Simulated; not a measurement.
Rock-salt RbCl, treated with Hartree–Fock (PAW).

Total energies, extrapolated to zero smearing (they compare only within this program, potentials and cutoff; free atoms with spin allowed, lowest state found):

```tsv
system	energy (eV/atom)
rock-salt RbCl, relaxed	-2148.3202
free Rb atom	-3227.0869
free Cl atom	-1064.4507
```

**Question.** Work out the cohesive energy per atom.

**Answer.** E_coh = [1 × (-3227.0869) + 1 × (-1064.4507)]/2 − (-2148.3202) = 2.55 eV/atom. The reference value is 3.32 eV/atom (measured, zero-point energy (Debye) added; as tabulated in Doll and Stoll (1998), arXiv:cond-mat/9801031), a difference of -0.77 eV/atom.

The PAW data were made under PBE.

Note: the relaxed cell is over a tenth larger in volume than the published one. Hartree–Fock leaves out electron correlation, and with it the dispersion attraction between the large ions, so it binds the crystal too weakly and makes it too large.
